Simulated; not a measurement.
**Energy ranking of InPt3 structures**

Theory: DFT PBE, scalar-relativistic, plane waves, PAW.

All energies are static (0 K, no zero-point motion). The comparison covers the computed candidates alone. For metals, differences of a few meV/atom aren't resolved. Spin–orbit coupling is left out. No run is spin-polarised.

```csv
#,started from,space group,atoms,V (Å³/atom),ΔE (meV/atom),gap on mesh (eV)
1,database cell,Pm-3m (No. 221),4,16.6,0,0.00
2,Ni3Sn (D0_19) type,P6_3/mmc (No. 194),8,16.7,46,0.00
3,BiF3 (D0_3) type,Fm-3m (No. 225),4,16.9,133,0.00
4,Na3As type,P6_3/mmc (No. 194),8,18.0,320,0.00
5,A15 type,Pm-3n (No. 223),8,17.4,335,0.00
```

The lowest structure: Space group Pm-3m (No. 221), cubic, a = 4.049 Å. In has 12 Pt at 2.86 Å; around Pt lie 4 In at 2.86 Å and 8 Pt at 2.86 Å. Its energy against the elements is -0.35 eV/atom. The zero of energy is the lowest elemental structures computed at the same level; no fitted shifts are applied.

Space group Pm-3m (No. 221). a = 4.049 Å, b = 4.049 Å, c = 4.049 Å, α = 90.00°, β = 90.00°, γ = 90.00°
| atom | site | symmetry | x | y | z |
| --- | --- | --- | --- | --- | --- |
| In | 1a | m-3m | 0.0000 | 0.0000 | 0.0000 |
| Pt | 3c | 4/mm.m | 0.5000 | 0.5000 | 0.0000 |

The second: Space group P6_3/mmc (No. 194), hexagonal, a = 5.759 Å, c = 4.648 Å. In has 12 Pt at 2.88 Å; around Pt lie 8 Pt at 2.83–2.93 Å and 4 In at 2.88 Å.

Time and hardware: 10 of the runs behind this took 4.2 s to 4.4 min of wall time each (median 33 s), on 1 to 4 threads of various AMD EPYC, Arm Neoverse and Intel Xeon processors (where recorded). Launch command of the longest: `dft run input.yaml --threads 1 --pin off --max-ram 2560MiB --backend cpu --events-out ev --progress --plain --runs-dir out`. Some hosts were shared with other jobs. The program was a development build.
